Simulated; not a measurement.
**BSiH₂ (quartet): one geometry, many settings at scale of all distances = 0.897**

Aim: run BSiH₂ (quartet) at one geometry under a spread of methods and options, and see what each costs and gives.

Method: the settings change from run to run; program: unnamed code, Gaussian basis.

16 further runs of the same task are left out: 12 that didn't finish, 4 set aside as unsound or not needed.

**1. The geometry**

The geometry derives from a PBE0/def2-TZVP stationary point (not a proven minimum). All distances are scaled together.

4 atoms, charge 0, spin multiplicity 4.

Atoms are counted from 1 here; the program's logs count them from 0.

Bond lengths: Si1–B2 1.678 Å, Si1–H3 1.335 Å, Si1–H4 1.335 Å. Angles: B2–Si1–H3 125.4°, B2–Si1–H4 125.4°, H3–Si1–H4 109.2°.

**2. MRCISD+Q(relaxed)(3,5)/6-31G**

File in.yaml:

```yaml
crystal:
  periodic: [false, false, false]
  atoms:
    - {symbol: Si, position_ang: [0.000000, 0.000000, 0.405256]}
    - {symbol: B, position_ang: [0.000000, 0.000000, -1.272639]}
    - {symbol: H, position_ang: [0.000000, 1.087785, 1.178989]}
    - {symbol: H, position_ang: [0.000000, -1.087785, 1.178989]}
basis:
  gaussian: {orbitals: 6-31G, point_charges: [{charge: -0.50, position_ang: [4.711, -0.494, 0.229]}]}
magnetization: {spin_polarized: false, initial_magnetization: 3}
correlation: {method: fic_mrcisd_q_relaxed, electrons: outside_noble_gas, active_space: {window: {electrons: 3, orbitals: 5}}}
```

Started as:

```sh
> dft run in.yaml --threads 1 --pin off --events-out ev --progress --plain --max-ram 2393MiB
```

What it wrote:

```text
Functional definition: HF
  name "HF"
  cite "Fock, Z. Phys. 61, 126 (1930) doi:10.1007/BF01340294"
  parent pbe
  exchange = exact_x
  correlation = 0
330 factors; integrals over basis functions are off by at most 1.6e-4 eV
mean field evaluation 1: about -8556.4976 eV, gradient 9.7e0 eV
mean field evaluation 2: about -8556.5798 eV, gradient 9.9e0 eV
mean field evaluation 4: about -8558.1374 eV, gradient 1.1e0 eV
mean field evaluation 8: about -8558.1615 eV, gradient 7.5e-2 eV
mean field evaluation 16: about -8558.1616 eV, gradient 1.0e-6 eV
mean field -8558.16162235 eV, -314.5066386910 hartree, gradient 1.0e-6 eV, S^2 3.750000; 0 other end points of the search recorded, 0 dependent functions left out
reference -8558.16162235 eV, -314.5066386910 hartree; 12, 9 occupied and 14, 17 virtual orbitals, 330 factors
state -8558.27191091 eV, -314.5106917210 hartree
contracted CI cycle   1: correlation 0.00000000 eV, 0.0000000000 hartree, residual 9.89e0 eV
contracted CI cycle   2: correlation -2.05633393 eV, -0.0755688781 hartree, residual 1.70e0 eV
contracted CI cycle   3: correlation -2.12852265 eV, -0.0782217648 hartree, residual 5.87e-1 eV
contracted CI cycle   4: correlation -2.13847172 eV, -0.0785873861 hartree, residual 2.03e-1 eV
contracted CI cycle   5: correlation -2.13961471 eV, -0.0786293903 hartree, residual 6.44e-2 eV
contracted CI cycle   6: correlation -2.13975002 eV, -0.0786343628 hartree, residual 2.48e-2 eV
contracted CI cycle   7: correlation -2.13976934 eV, -0.0786350727 hartree, residual 8.05e-3 eV
contracted CI cycle   8: correlation -2.13977134 eV, -0.0786351464 hartree, residual 2.72e-3 eV
contracted CI cycle   9: correlation -2.13977152 eV, -0.0786351531 hartree, residual 7.72e-4 eV
state -8558.27191091 eV, -314.5106917210 hartree; corrected -8560.53389205 eV, -314.5938179947 hartree
Total energy: -8560.53389205 eV, -314.5938179947 hartree
```

Wall time 0.48 s (1 thread of Arm Neoverse V2, shared host).

From the report: 10 determinants; active occupations 1.00, 0.99, 0.99, 0.01, 0.01.

**3. BCCD on UHF/6-31G**

File in.yaml:

```yaml
crystal:
  periodic: [false, false, false]
  atoms:
    - {symbol: Si, position_ang: [0.000000, 0.000000, 0.405256]}
    - {symbol: B, position_ang: [0.000000, 0.000000, -1.272639]}
    - {symbol: H, position_ang: [0.000000, 1.087785, 1.178989]}
    - {symbol: H, position_ang: [0.000000, -1.087785, 1.178989]}
basis:
  gaussian: {orbitals: 6-31G}
magnetization: {spin_polarized: true, initial_magnetization: 3}
correlation: {method: bccd, electrons: outside_noble_gas}
scf: {lower_state_search: off}
```

Same command.

What it wrote, cut to the lines that bear on the results:

```text
Functional definition: HF
  name "HF"
  cite "Fock, Z. Phys. 61, 126 (1930) doi:10.1007/BF01340294"
  parent pbe
[...]
330 factors; integrals over basis functions are off by at most 1.6e-4 eV
[...]
mean field -8558.12251416 eV, -314.5052014914 hartree, gradient 9.6e-7 eV, S^2 3.752359; 0 other end points of the search recorded, 0 dependent functions left out
6 core orbitals not correlated: weight in the atoms' cores, before any rotation towards them, 1.000 or more for the frozen orbitals, at most 0.000 for the correlated occupied ones
reference -8558.12251416 eV, -314.5052014914 hartree; 6, 3 occupied and 14, 17 virtual orbitals, 330 factors
second order -1.70967862 eV of doubles, -0.00000000 eV of singles
cycle   1  -2.10703216 eV  change   -4.0e-1 eV  update   5.3e-2
[...]
cycle   9  -2.29186208 eV  change    1.0e-5 eV  update   1.0e-5
Total energy: -8560.41437623 eV, -314.5894258693 hartree
Checks for a lower state left out: stability, starts, cluster_reference, orbital_swaps, neighbouring_geometries, increment
```

Run time: 0.33 s. Hardware: 1 thread of Arm Neoverse V2, shared host.

From the report: ⟨S²⟩ of the determinant 3.752 (pure quartet: 3.75); correlation -2.2919 eV; largest double amplitude 0.04.

**4. HF/cc-pVDZ**

Changes to in.yaml since step 3:

```diff
@@ -8,5 +8,5 @@
 basis:
-  gaussian: {orbitals: 6-31G}
-magnetization: {spin_polarized: true, initial_magnetization: 3}
-correlation: {method: bccd, electrons: outside_noble_gas}
-scf: {lower_state_search: off}
+  gaussian: {orbitals: cc-pVDZ}
+magnetization: {spin_polarized: false, initial_magnetization: 3}
+hamiltonian: {xc: hf}
+output: {orbitals: {seedname: orbitals}}
```

Launched as before.

What it wrote:

```text
Functional definition: HF
  name "HF"
  cite "Fock, Z. Phys. 61, 126 (1930) doi:10.1007/BF01340294"
  parent pbe
  exchange = exact_x
  correlation = 0
402 factors; integrals over basis functions are off by at most 9.0e-4 eV
mean field evaluation 1: about -8558.3239 eV, gradient 1.1e1 eV
mean field evaluation 2: about -8558.3951 eV, gradient 1.1e1 eV
mean field evaluation 4: about -8559.9743 eV, gradient 1.4e0 eV
mean field evaluation 8: about -8560.0083 eV, gradient 2.0e-1 eV
mean field -8560.00908409 eV, -314.5745316577 hartree, gradient 5.1e-5 eV, S^2 3.750000; 0 other end points of the search recorded, 0 dependent functions left out
reference -8560.00908409 eV, -314.5745316577 hartree; 12, 9 occupied and 30, 33 virtual orbitals, 402 factors
Total energy: -8560.00908409 eV, -314.5745316577 hartree
```

Wall time 0.18 s (1 thread of Arm Neoverse V2, shared host).

**5. BCCD on UHF/6-31G**

Changes to in.yaml since step 4:

```diff
@@ -8,5 +8,6 @@
 basis:
-  gaussian: {orbitals: cc-pVDZ}
-magnetization: {spin_polarized: false, initial_magnetization: 3}
-hamiltonian: {xc: hf}
-output: {orbitals: {seedname: orbitals}}
+  gaussian: {orbitals: 6-31G}
+magnetization: {spin_polarized: true, initial_magnetization: 3}
+hamiltonian: {pseudopotentials: {relativity: scalar}}
+correlation: {method: bccd, electrons: outside_noble_gas}
+scf: {lower_state_search: off}
```

The command is unchanged.

What it wrote, cut to the lines that bear on the results:

```text
Functional definition: HF
  name "HF"
  cite "Fock, Z. Phys. 61, 126 (1930) doi:10.1007/BF01340294"
  parent pbe
[...]
333 factors; integrals over basis functions are off by at most 1.6e-4 eV
[...]
mean field -8573.13705604 eV, -315.0569757285 hartree, gradient 9.7e-7 eV, S^2 3.752359; 0 other end points of the search recorded, 0 dependent functions left out
6 core orbitals not correlated: weight in the atoms' cores, before any rotation towards them, 1.000 or more for the frozen orbitals, at most 0.000 for the correlated occupied ones
reference -8573.13705604 eV, -315.0569757285 hartree; 6, 3 occupied and 14, 17 virtual orbitals, 333 factors
second order -1.71038457 eV of doubles, -0.00000000 eV of singles
cycle   1  -2.10794257 eV  change   -4.0e-1 eV  update   5.3e-2
[...]
cycle   9  -2.29297646 eV  change    1.0e-5 eV  update   1.0e-5
Total energy: -8575.43003250 eV, -315.1412410590 hartree
Relativity: scalar
Checks for a lower state left out: stability, starts, cluster_reference, orbital_swaps, neighbouring_geometries, increment
```

It took 0.36 s on 1 thread of Arm Neoverse V2, shared host.

From the report: ⟨S²⟩ of the determinant 3.752 (pure quartet: 3.75); correlation -2.2930 eV; largest double amplitude 0.04.

**6. BCCD on ROHF/6-31G***

File in.yaml:

```yaml
crystal:
  periodic: [false, false, false]
  atoms:
    - {symbol: Si, position_ang: [0.000000, 0.000000, 0.405256]}
    - {symbol: B, position_ang: [0.000000, 0.000000, -1.272639]}
    - {symbol: H, position_ang: [0.000000, 1.087785, 1.178989]}
    - {symbol: H, position_ang: [0.000000, -1.087785, 1.178989]}
basis:
  gaussian: {orbitals: "6-31G*", fitting: {mean_field: def2-universal-jkfit}}
magnetization: {spin_polarized: false, initial_magnetization: 3}
correlation: {method: bccd, electrons: all}
```

Launched as before.

What it wrote, cut to the lines that bear on the results:

```text
Functional definition: HF
  name "HF"
  cite "Fock, Z. Phys. 61, 126 (1930) doi:10.1007/BF01340294"
  parent pbe
[...]
239 factors; integrals over basis functions are off by at most 7.0e-2 eV
[...]
mean field -8559.51329180 eV, -314.5563116271 hartree, gradient 9.7e-7 eV, S^2 3.750000; 1 other end points of the search recorded, 0 dependent functions left out
[...]
determinant -8559.51329180 eV, -314.5563116271 hartree, with singles and doubles -8563.51251423 eV, -314.7032803406 hartree
determinant -8557.05548092 eV, -314.4659887434 hartree, with singles and doubles -8561.07012695 eV, -314.6135242638 hartree
reference -8559.51329180 eV, -314.5563116271 hartree; 12, 9 occupied and 26, 29 virtual orbitals, 239 factors
second order -3.25960709 eV of doubles, -0.02528980 eV of singles
cycle   1  -3.99641366 eV  change    2.8e-3 eV  update   2.7e-3
[...]
cycle   6  -3.99522332 eV  change    2.1e-6 eV  update   1.5e-5
Total energy: -8563.50851512 eV, -314.7031333762 hartree
```

It took 1.1 s on 1 thread of Arm Neoverse V2, shared host.

From the report: correlation -3.9952 eV; largest double amplitude 0.04.

**7. BCCD(T) on UHF/6-31G**

File in.yaml:

```yaml
crystal:
  periodic: [false, false, false]
  atoms:
    - {symbol: Si, position_ang: [0.000000, 0.000000, 0.405256]}
    - {symbol: B, position_ang: [0.000000, 0.000000, -1.272639]}
    - {symbol: H, position_ang: [0.000000, 1.087785, 1.178989]}
    - {symbol: H, position_ang: [0.000000, -1.087785, 1.178989]}
basis:
  gaussian: {orbitals: 6-31G, fitting: {mean_field: def2-universal-jkfit}}
magnetization: {spin_polarized: true, initial_magnetization: 3}
correlation: {method: bccd_t, electrons: outside_noble_gas}
```

Same command.

What it wrote, cut to the lines that bear on the results:

```text
Functional definition: HF
  name "HF"
  cite "Fock, Z. Phys. 61, 126 (1930) doi:10.1007/BF01340294"
  parent pbe
[...]
239 factors; integrals over basis functions are off by at most 5.3e-2 eV
[...]
mean field -8558.12237239 eV, -314.5051962818 hartree, gradient 1.9e-6 eV, S^2 3.752359; 1 other end points of the search recorded, 0 dependent functions left out
determinant -8558.12237239 eV, -314.5051962818 hartree, with singles and doubles -8560.41686513 eV, -314.5895173346 hartree
determinant -8556.01209253 eV, -314.4276449272 hartree, with singles and doubles -8558.15469780 eV, -314.5063842184 hartree
6 core orbitals not correlated: weight in the atoms' cores, before any rotation towards them, 1.000 or more for the frozen orbitals, at most 0.000 for the correlated occupied ones
reference -8558.12237239 eV, -314.5051962818 hartree; 6, 3 occupied and 14, 17 virtual orbitals, 239 factors
second order -1.70804964 eV of doubles, -0.00000000 eV of singles
cycle   1  -2.29250392 eV  change    2.0e-3 eV  update   2.6e-3
[...]
cycle   7  -2.29169575 eV  change   -2.9e-6 eV  update   2.6e-6
perturbative correction -0.04315424 eV, -0.0015858891 hartree
Total energy: -8560.45722239 eV, -314.5910004365 hartree
```

It took 0.42 s on 1 thread of Arm Neoverse V2, shared host.

From the report: ⟨S²⟩ of the determinant 3.752 (pure quartet: 3.75); correlation -2.3348 eV; largest double amplitude 0.04.

**8. MP2 on UHF/6-31G**

Changes to in.yaml since step 7:

```diff
@@ -8,4 +8,5 @@
 basis:
-  gaussian: {orbitals: 6-31G, fitting: {mean_field: def2-universal-jkfit}}
+  gaussian: {orbitals: 6-31G}
 magnetization: {spin_polarized: true, initial_magnetization: 3}
-correlation: {method: bccd_t, electrons: outside_noble_gas}
+correlation: {method: mp2, electrons: valence}
+scf: {lower_state_search: off}
```

Same command.

What it wrote, cut to the lines that bear on the results:

```text
Functional definition: HF
  name "HF"
  cite "Fock, Z. Phys. 61, 126 (1930) doi:10.1007/BF01340294"
  parent pbe
[...]
330 factors; integrals over basis functions are off by at most 1.6e-4 eV
[...]
mean field -8558.12251416 eV, -314.5052014914 hartree, gradient 9.6e-7 eV, S^2 3.752359; 0 other end points of the search recorded, 0 dependent functions left out
6 core orbitals not correlated: weight in the atoms' cores, before any rotation towards them, 1.000 or more for the frozen orbitals, at most 0.000 for the correlated occupied ones
reference -8558.12251416 eV, -314.5052014914 hartree; 6, 3 occupied and 14, 17 virtual orbitals, 330 factors
second order -1.70967862 eV of doubles, -0.00000000 eV of singles
Total energy: -8559.83219277 eV, -314.5680310217 hartree
Checks for a lower state left out: stability, starts, cluster_reference, orbital_swaps, neighbouring_geometries, increment
```

Run time: 0.12 s. Hardware: 1 thread of Arm Neoverse V2, shared host.

From the report: ⟨S²⟩ of the determinant 3.752 (pure quartet: 3.75).

**9. CCSD(T)/6-31G***

Changes to in.yaml since step 8:

```diff
@@ -8,5 +8,6 @@
 basis:
-  gaussian: {orbitals: 6-31G}
-magnetization: {spin_polarized: true, initial_magnetization: 3}
-correlation: {method: mp2, electrons: valence}
-scf: {lower_state_search: off}
+  gaussian: {orbitals: "6-31G*"}
+magnetization: {spin_polarized: false, initial_magnetization: 3}
+hamiltonian: {xc: {name: PBE}}
+correlation: {method: ccsd_t, electrons: valence}
+output: {forces: true}
```

The command is unchanged.

What it wrote, cut to the lines that bear on the results:

```text
Functional definition: PBE
  name "PBE"
  cite "Perdew, Burke & Ernzerhof, Phys. Rev. Lett. 77, 3865 (1996) doi:10.1103/PhysRevLett.77.3865"
  parent pbe
[...]
370 factors; integrals over basis functions are off by at most 1.1e-3 eV
[...]
mean field -8573.52353647 eV, -315.0711786224 hartree, gradient 2.2e-6 eV, S^2 3.750000; 0 other end points of the search recorded, 0 dependent functions left out
6 core orbitals not correlated: weight in the atoms' cores, before any rotation towards them, 1.000 or more for the frozen orbitals, at most 0.000 for the correlated occupied ones
reference -8559.09020109 eV, -314.5407633305 hartree; 6, 3 occupied and 26, 29 virtual orbitals, 370 factors
second order -3.07289418 eV of doubles, -0.22136174 eV of singles
cycle   1  -3.72090354 eV  change   -4.3e-1 eV  update   4.8e-2
[...]
cycle  11  -3.87447814 eV  change   -4.7e-8 eV  update   1.5e-6
perturbative correction -0.11058801 eV, -0.0040640344 hartree
[...]
Total energy: -8563.07526724 eV, -314.6872118103 hartree
Atom 0 at     0.000000     0.000000     0.405256 Å, force     0.000000     0.000000     1.531008 eV/Å
Atom 1 at     0.000000     0.000000    -1.272639 Å, force    -0.000000     0.000000    -6.598147 eV/Å
Atom 2 at     0.000000     1.087785     1.178989 Å, force     0.000000     3.443501     2.533570 eV/Å
Atom 3 at     0.000000    -1.087785     1.178989 Å, force    -0.000000    -3.443501     2.533570 eV/Å
Dipole moment:    -0.000000    -0.000000     0.360275 e Å
```

Run time: 2.3 s. Hardware: 1 thread of Arm Neoverse V2, shared host.

From the report: correlation -3.9851 eV; T1 0.019; largest double amplitude 0.04. The orbitals are Kohn-Sham ones, so correlation energy and T1 don't compare with those on Hartree-Fock orbitals.

**10. BCCD on UHF/6-31G**

File in.yaml:

```yaml
crystal:
  periodic: [false, false, false]
  atoms:
    - {symbol: Si, position_ang: [0.000000, 0.000000, 0.405256]}
    - {symbol: B, position_ang: [0.000000, 0.000000, -1.272639]}
    - {symbol: H, position_ang: [0.000000, 1.087785, 1.178989]}
    - {symbol: H, position_ang: [0.000000, -1.087785, 1.178989]}
basis:
  gaussian: {orbitals: 6-31G}
magnetization: {spin_polarized: true, initial_magnetization: 3}
correlation: {method: bccd, electrons: outside_noble_gas, diis_vectors: 4}
accuracy: high
```

Launched as before.

What it wrote, cut to the lines that bear on the results:

```text
Functional definition: HF
  name "HF"
  cite "Fock, Z. Phys. 61, 126 (1930) doi:10.1007/BF01340294"
  parent pbe
[...]
596 factors; integrals over basis functions are off by at most 3.7e-9 eV
[...]
mean field -8558.12263992 eV, -314.5052061131 hartree, gradient 1.5e-8 eV, S^2 3.752359; 1 other end points of the search recorded, 0 dependent functions left out
determinant -8558.12263992 eV, -314.5052061131 hartree, with singles and doubles -8560.41731135 eV, -314.5895337328 hartree
determinant -8556.01259659 eV, -314.4276634509 hartree, with singles and doubles -8558.15522783 eV, -314.5064036968 hartree
6 core orbitals not correlated: weight in the atoms' cores, before any rotation towards them, 1.000 or more for the frozen orbitals, at most 0.000 for the correlated occupied ones
reference -8558.12263992 eV, -314.5052061131 hartree; 6, 3 occupied and 14, 17 virtual orbitals, 596 factors
second order -1.70969289 eV of doubles, -0.00000000 eV of singles
cycle   1  -2.29267865 eV  change    2.0e-3 eV  update   2.6e-3
[...]
cycle  19  -2.29187391 eV  change   1.9e-10 eV  update  3.6e-10
Total energy: -8560.41451383 eV, -314.5894309259 hartree
```

It took 0.72 s on 1 thread of Arm Neoverse V2, shared host.

From the report: ⟨S²⟩ of the determinant 3.752 (pure quartet: 3.75); correlation -2.2919 eV; largest double amplitude 0.04.

**11. The runs in one table**

Where basis and cores are those of an earlier FCI/6-31G run (-8560.4733 eV), and the state is the same kind, the miss against it is given.

| level | correlated | functions | energy (eV) | from FCI (meV) | time |
| --- | --- | --- | --- | --- | --- |
| MRCISD+Q(relaxed)(3,5)/6-31G (beside a point charge) | outside noble gas | 26 | -8560.5339 |  | 0.48 s |
| BCCD on UHF/6-31G | outside noble gas | 26 | -8560.4144 | 58.9 | 0.33 s |
| HF/cc-pVDZ |  | 42 | -8560.0091 |  | 0.18 s |
| BCCD on UHF/6-31G (relativity set) | outside noble gas | 26 | -8575.4300 |  | 0.36 s |
| BCCD on ROHF/6-31G* | all | 38 | -8563.5085 |  | 1.1 s |
| BCCD(T) on UHF/6-31G | outside noble gas | 26 | -8560.4572 | 16.1 | 0.42 s |
| MP2 on UHF/6-31G | valence | 26 | -8559.8322 | 641.1 | 0.12 s |
| CCSD(T)/6-31G* (on PBE orbitals) | valence | 38 | -8563.0753 |  | 2.3 s |
| BCCD on UHF/6-31G | outside noble gas | 26 | -8560.4145 | 58.8 | 0.72 s |

**12. Results**

| quantity | value |
| --- | --- |
| runs | 9 |
| quickest | MP2 on UHF/6-31G, 0.12 s |
| slowest | CCSD(T)/6-31G* (on PBE orbitals), 2.3 s |

Total energies in different bases, with other cores or another treatment of relativity can't be set against each other. CCSD(T)/6-31G* (on PBE orbitals) took 19 times as long as MP2 on UHF/6-31G; the jobs differ in more than the method. Among the correlated runs with a miss given, it spans +16 to +641 meV.
